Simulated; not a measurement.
Results of rVV10 (plane waves, PAW) for HfO2 (P2₁/c, No. 14).

Run with plane-wave cutoff 520 eV, 8×8×8 k mesh, Fermi–Dirac smearing 0.01 eV, scalar-relativistic PAW data made under PBE.

Cell (relaxed at this level):

```cif
data_Hf4O8
_chemical_formula_sum 'Hf4 O8'
_space_group_name_H-M_alt 'P21/c'
_space_group_IT_number 14
_space_group_name_Hall '-P 2ybc'
_cell_length_a 5.17574
_cell_length_b 5.23078
_cell_length_c 5.36914
_cell_angle_alpha 90.000
_cell_angle_beta 99.365
_cell_angle_gamma 90.000
loop_
_atom_site_label
_atom_site_type_symbol
_atom_site_symmetry_multiplicity
_atom_site_Wyckoff_symbol
_atom_site_fract_x
_atom_site_fract_y
_atom_site_fract_z
_atom_site_occupancy
Hf1 Hf 4 e 0.27566 0.04097 0.20850 1
O1 O 4 e 0.55239 0.25730 0.02241 1
O2 O 4 e 0.06866 0.33017 0.34660 1
```

**Question.** Predict the bulk modulus, band gap, smallest direct gap on the k points sampled and Γ–Γ gap.

**Answer.** 
bulk modulus: 180 GPa
band gap: 3.95 eV
smallest direct gap on the k points sampled: 4.03 eV
Γ–Γ gap: 4.33 eV

Measured, for comparison: band gap 5.7 eV (temperature not stated, no zero-point or thermal correction, our sources range from 5.70 to 5.84; as tabulated in Choudhary et al. (2018), arXiv:1804.01032).

Note: the relaxation could not lower the start's symmetry, so the cell can be a saddle point above a distorted one; the bulk modulus comes from volumes at which shape and atoms were relaxed.

Spin–orbit coupling is not included.

Static lattice: no zero-point or thermal effects.

The result took roughly 110 core-minutes.
